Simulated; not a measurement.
**BH₂− (singlet): correlated methods under varied settings at distance B1–H2 = 1.365 Å**

What do other methods and options give for BH₂− (singlet) at this geometry, and how long do they take?

Program: an electronic-structure code, Gaussian basis. Level of theory: the settings change from run to run. These are calculated values, not measurements.

16 further runs of the same task are left out: 2 for a known fault of the program, 13 that didn't finish, 1 set aside as unsound or not needed.

**1. The system**

The geometry derives from a PBE0/def2-TZVPD stationary point (not a proven minimum). One bond is set to the value named and the two fragments are kept rigid.

3 atoms, charge -1, spin multiplicity 1.

Atoms are counted from 1 here; the program's logs count them from 0.

Bond lengths: B1–H2 1.365 Å, B1–H3 1.247 Å. Angles: H2–B1–H3 102.0°.

**2. CISD/cc-pVTZ-DK**

The input, in.yaml:

```yaml
crystal:
  periodic: [false, false, false]
  atoms:
    - {symbol: B, position_ang: [0.000000, -0.129199, 0.007198]}
    - {symbol: H, position_ang: [0.000000, 0.729982, -1.053478]}
    - {symbol: H, position_ang: [0.000000, 0.655783, 0.976274]}
basis:
  gaussian: {orbitals: cc-pVTZ-DK}
total_charge: -1
correlation: {active_space: {ras: {orbitals: [3, 0, 54], electrons: 6, max_holes: 2, max_particles: 2}, fixed_orbitals: true}}
accuracy: high
```

Started as:

```bash
> dft run in.yaml --threads 1 --pin off --events-out ev --progress --plain --max-ram 2393MiB
```

The program printed:

```text
Functional definition: HF
  name "HF"
  cite "Fock, Z. Phys. 61, 126 (1930) doi:10.1007/BF01340294"
  parent pbe
  exchange = exact_x
  correlation = 0
906 factors; integrals over basis functions are off by at most 2.7e-9 eV
mean field evaluation 1: about -698.8820 eV, gradient 1.1e1 eV
mean field evaluation 2: about -698.8821 eV, gradient 1.1e1 eV
mean field evaluation 4: about -699.6981 eV, gradient 1.3e0 eV
mean field evaluation 8: about -699.7171 eV, gradient 3.6e-3 eV
mean field -699.71714840 eV, -25.7141309184 hartree, gradient 2.4e-8 eV, S^2 0.000000; 0 other end points of the search recorded, 0 dependent functions left out
reference -699.71714840 eV, -25.7141309184 hartree; 4, 4 occupied and 54, 54 virtual orbitals, 906 factors
state -703.42580474 eV, -25.8504215249 hartree
Total energy: -703.42580474 eV, -25.8504215249 hartree
Relativity: scalar
```

It took 1.2 s on 1 thread of Arm Neoverse V1, shared host.

From the report: 19,495 determinants.

**3. CCSD(T) on RHF/6-31++G****

The input, in.yaml:

```yaml
crystal:
  periodic: [false, false, false]
  atoms:
    - {symbol: B, position_ang: [0.000000, -0.129199, 0.007198]}
    - {symbol: H, position_ang: [0.000000, 0.729982, -1.053478]}
    - {symbol: H, position_ang: [0.000000, 0.655783, 0.976274]}
basis:
  gaussian: {orbitals: "6-31++G**"}
total_charge: -1
magnetization: {spin_polarized: false}
correlation: {method: ccsd_t, electrons: all}
accuracy: high
scf: {omitted_lower_state_checks: [cluster_reference]}
```

The command is unchanged.

The program printed, cut to the lines that bear on the results:

```text
Functional definition: HF
  name "HF"
  cite "Fock, Z. Phys. 61, 126 (1930) doi:10.1007/BF01340294"
  parent pbe
[...]
582 factors; integrals over basis functions are off by at most 2.8e-9 eV
[...]
mean field -699.56829050 eV, -25.7086604913 hartree, gradient 8.7e-9 eV, S^2 0.000000; 3 other end points of the search recorded, 0 dependent functions left out; unrestricted orbitals would lower it
reference -699.56829050 eV, -25.7086604913 hartree; 4, 4 occupied and 27, 27 virtual orbitals, 582 factors
second order -2.68782600 eV of doubles, -0.00000000 eV of singles
cycle   1  -3.10070075 eV  change   -4.1e-1 eV  update   6.0e-2
[...]
cycle  28  -3.31237110 eV  change  -1.1e-10 eV  update  2.2e-10
perturbative correction -0.09506301 eV, -0.0034935012 hartree
Total energy: -702.97572460 eV, -25.8338813851 hartree
Checks for a lower state left out: cluster_reference
```

Run time: 0.39 s. Hardware: 1 thread of Arm Neoverse V1, shared host.

From the report: correlation -3.4074 eV; T1 0.012; largest double amplitude 0.10.

**4. CCSDT/def2-mTZVP**

The input, in.yaml:

```yaml
crystal:
  periodic: [false, false, false]
  atoms:
    - {symbol: B, position_ang: [0.000000, -0.129199, 0.007198]}
    - {symbol: H, position_ang: [0.000000, 0.729982, -1.053478]}
    - {symbol: H, position_ang: [0.000000, 0.655783, 0.976274]}
basis:
  gaussian: {orbitals: def2-mTZVP}
total_charge: -1
magnetization: {spin_polarized: true, initial_magnetization: 0}
hamiltonian: {xc: {name: r2SCAN}}
correlation: {method: ccsdt, electrons: outside_noble_gas}
scf: {lower_state_search: off}
output: {forces: true}
```

Launched as before.

The program printed, cut to the lines that bear on the results:

```text
Functional definition: r2SCAN
  name "r2SCAN"
  cite "Furness, Kaplan, Ning, Perdew & Sun, J. Phys. Chem. Lett. 11, 8208 (2020) doi:10.1021/acs.jpclett.0c02405"
  cite "Furness, Kaplan, Ning, Perdew & Sun, J. Phys. Chem. Lett. 11, 9248 (2020) doi:10.1021/acs.jpclett.0c03077"
  parent r2scan
[...]
425 factors; integrals over basis functions are off by at most 2.2e-7 eV
[...]
mean field -705.06978381 eV, -25.9108366415 hartree, gradient 1.2e-6 eV, S^2 0.665792; 1 other end points of the search recorded, 0 dependent functions left out
1 core orbitals not correlated: weight in the atoms' cores, before any rotation towards them, 1.000 or more for the frozen orbitals, at most 0.000 for the correlated occupied ones
reference -699.66812873 eV, -25.7123294788 hartree; 3, 3 occupied and 21, 21 virtual orbitals, 425 factors
second order -1.99436541 eV of doubles, -0.06326493 eV of singles
cycle   1  -2.35027969 eV  change   -3.0e-1 eV  update   5.7e-2
[...]
cycle  27  -2.65103493 eV  change    1.0e-7 eV  update   1.2e-7
[...]
Total energy: -702.31916366 eV, -25.8097532156 hartree
Atom 0 at     0.000000    -0.129199     0.007198 Å, force     0.000000     0.661555    -1.019945 eV/Å
Atom 1 at     0.000000     0.729982    -1.053478 Å, force    -0.000000    -0.748919     1.056410 eV/Å
Atom 2 at     0.000000     0.655783     0.976274 Å, force    -0.000000     0.087364    -0.036465 eV/Å
Dipole moment:    -0.000000     0.628540     0.063056 e Å
Checks for a lower state left out: starts, cluster_reference, orbital_swaps, neighbouring_geometries, increment
```

It took 8.5 s on 1 thread of Arm Neoverse V1, shared host.

From the report: ⟨S²⟩ of the determinant 0.666 (pure singlet: 0.00); correlation -2.6510 eV; T1 0.151; largest double amplitude 0.16. The determinant is far from a pure spin state, so its energy mixes those of several spin states (harmless only where they are near-degenerate, as at dissociation). The orbitals are Kohn-Sham ones, so correlation energy and T1 don't compare with those on Hartree-Fock orbitals.

**5. CCSDT(Q)/B/6-31G**

in.yaml, as its differences from that of step 4:

```diff
@@ -7,7 +7,7 @@
 basis:
-  gaussian: {orbitals: def2-mTZVP}
+  gaussian: {orbitals: 6-31G, point_charges: [{charge: 1.00, position_ang: [4.833, -0.992, 0.143]}]}
 total_charge: -1
 magnetization: {spin_polarized: true, initial_magnetization: 0}
-hamiltonian: {xc: {name: r2SCAN}}
-correlation: {method: ccsdt, electrons: outside_noble_gas}
+hamiltonian: {xc: {name: PBE}}
+correlation: {method: ccsdt_q_b, electrons: all}
 scf: {lower_state_search: off}
```

The command is unchanged.

The program printed, cut to the lines that bear on the results:

```text
Functional definition: PBE
  name "PBE"
  cite "Perdew, Burke & Ernzerhof, Phys. Rev. Lett. 77, 3865 (1996) doi:10.1103/PhysRevLett.77.3865"
  parent pbe
[...]
290 factors; integrals over basis functions are off by at most 7.2e-8 eV
[...]
mean field -705.87918606 eV, -25.9405816256 hartree, gradient 1.5e-6 eV, S^2 0.669288; 1 other end points of the search recorded, 0 dependent functions left out
reference -701.37820019 eV, -25.7751734457 hartree; 4, 4 occupied and 9, 9 virtual orbitals, 290 factors
second order -1.33102548 eV of doubles, -0.07870223 eV of singles
cycle   1  -1.69154330 eV  change   -2.9e-1 eV  update   4.6e-2
[...]
cycle  25  -1.77583941 eV  change   -1.3e-7 eV  update   7.0e-7
perturbative correction -0.00201319 eV, -0.0000739833 hartree
[...]
Total energy: -703.15605278 eV, -25.8405083234 hartree
Atom 0 at     0.000000    -0.129199     0.007198 Å, force     0.832711    -0.405747    -1.141621 eV/Å
Atom 1 at     0.000000     0.729982    -1.053478 Å, force    -0.108403    -0.315973     0.705820 eV/Å
Atom 2 at     0.000000     0.655783     0.976274 Å, force    -0.150926     0.663143     0.458384 eV/Å
Dipole moment:    -0.125542     0.396259     0.059061 e Å
Checks for a lower state left out: starts, cluster_reference, orbital_swaps, neighbouring_geometries, increment
```

It took 8 s on 1 thread of Arm Neoverse V1, shared host.

From the report: ⟨S²⟩ of the determinant 0.669 (pure singlet: 0.00); correlation -1.7779 eV; T1 0.144; largest double amplitude 0.27. The determinant is far from a pure spin state, so its energy mixes those of several spin states (harmless only where they are near-degenerate, as at dissociation). The orbitals are Kohn-Sham ones, so correlation energy and T1 don't compare with those on Hartree-Fock orbitals.

**6. CCSDT(Q)/B on UHF/6-31++G****

The input, in.yaml:

```yaml
crystal:
  periodic: [false, false, false]
  atoms:
    - {symbol: B, position_ang: [0.000000, -0.129199, 0.007198]}
    - {symbol: H, position_ang: [0.000000, 0.729982, -1.053478]}
    - {symbol: H, position_ang: [0.000000, 0.655783, 0.976274]}
basis:
  gaussian: {orbitals: "6-31++G**"}
total_charge: -1
magnetization: {spin_polarized: true, initial_magnetization: 0}
correlation: {method: ccsdt_q_b, electrons: outside_noble_gas}
accuracy: high
output: {forces: true}
```

Launched as before.

The program printed, cut to the lines that bear on the results:

```text
Functional definition: HF
  name "HF"
  cite "Fock, Z. Phys. 61, 126 (1930) doi:10.1007/BF01340294"
  parent pbe
[...]
582 factors; integrals over basis functions are off by at most 2.8e-9 eV
[...]
mean field -699.78691585 eV, -25.7166948250 hartree, gradient 1.6e-8 eV, S^2 0.621467; 18 other end points of the search recorded, 0 dependent functions left out
determinant -699.78691585 eV, -25.7166948250 hartree, with singles and doubles -702.71578951 eV, -25.8243289465 hartree
determinant -699.22037268 eV, -25.6958747474 hartree, with singles and doubles -702.17739503 eV, -25.8045433144 hartree
determinant -697.96711786 eV, -25.6498184824 hartree, with singles and doubles -700.48124318 eV, -25.7422108837 hartree
determinant -697.71075503 eV, -25.6403973222 hartree, with singles and doubles -700.13533182 eV, -25.7294988758 hartree
[...]
determinant -699.56829050 eV, -25.7086604913 hartree, with singles and doubles -702.76037375 eV, -25.8259673873 hartree
1 core orbitals not correlated: weight in the atoms' cores, before any rotation towards them, 1.000 or more for the frozen orbitals, at most 0.000 for the correlated occupied ones
reference -699.78691585 eV, -25.7166948250 hartree; 3, 3 occupied and 27, 27 virtual orbitals, 582 factors
second order -2.34333554 eV of doubles, -0.00000000 eV of singles
cycle   1  -2.72442847 eV  change   -3.8e-1 eV  update   6.0e-2
[...]
cycle  47  -3.08585001 eV  change  -3.8e-10 eV  update  2.2e-10
perturbative correction -0.00382557 eV, -0.0001405871 hartree
[...]
Total energy: -702.87659143 eV, -25.8302383084 hartree
Atom 0 at     0.000000    -0.129199     0.007198 Å, force    -0.000000     1.091408    -1.105071 eV/Å
Atom 1 at     0.000000     0.729982    -1.053478 Å, force     0.000000    -0.991694     1.182979 eV/Å
Atom 2 at     0.000000     0.655783     0.976274 Å, force     0.000000    -0.099713    -0.077908 eV/Å
Dipole moment:    -0.000000     0.739615     0.064395 e Å
```

Wall time 48 s (1 thread of Arm Neoverse V1, shared host); peak memory 0.66 GiB.

From the report: ⟨S²⟩ of the determinant 0.621 (pure singlet: 0.00); correlation -3.0897 eV; T1 0.157; largest double amplitude 0.11. The determinant is far from a pure spin state, so its energy mixes those of several spin states (harmless only where they are near-degenerate, as at dissociation).

**7. All runs side by side**

Where basis and cores are those of an earlier FCI/6-31++G** run (-702.8778 eV), and the state is the same kind, the miss against it is given.

| level | correlated | functions | energy (eV) | from FCI (meV) | time |
| --- | --- | --- | --- | --- | --- |
| CISD/cc-pVTZ-DK | outside noble gas | 58 | -703.4258 |  | 1.2 s |
| CCSD(T) on RHF/6-31++G** | all | 31 | -702.9757 |  | 0.39 s |
| CCSDT/def2-mTZVP (on r2SCAN orbitals) | outside noble gas | 25 | -702.3192 |  | 8.5 s |
| CCSDT(Q)/B/6-31G (beside a point charge, on PBE orbitals) | all | 13 | -703.1561 |  | 8 s |
| CCSDT(Q)/B on UHF/6-31++G** | outside noble gas | 31 | -702.8766 | 1.2 | 48 s |

**8. Results**

| quantity | value |
| --- | --- |
| runs | 5 |
| quickest | CCSD(T) on RHF/6-31++G**, 0.39 s |
| slowest | CCSDT(Q)/B on UHF/6-31++G**, 48 s |

**Reading.** Total energies in different bases, with other cores or another treatment of relativity can't be set against each other. CCSDT(Q)/B on UHF/6-31++G** took 122 times as long as CCSD(T) on RHF/6-31++G**; the jobs differ in more than the method.
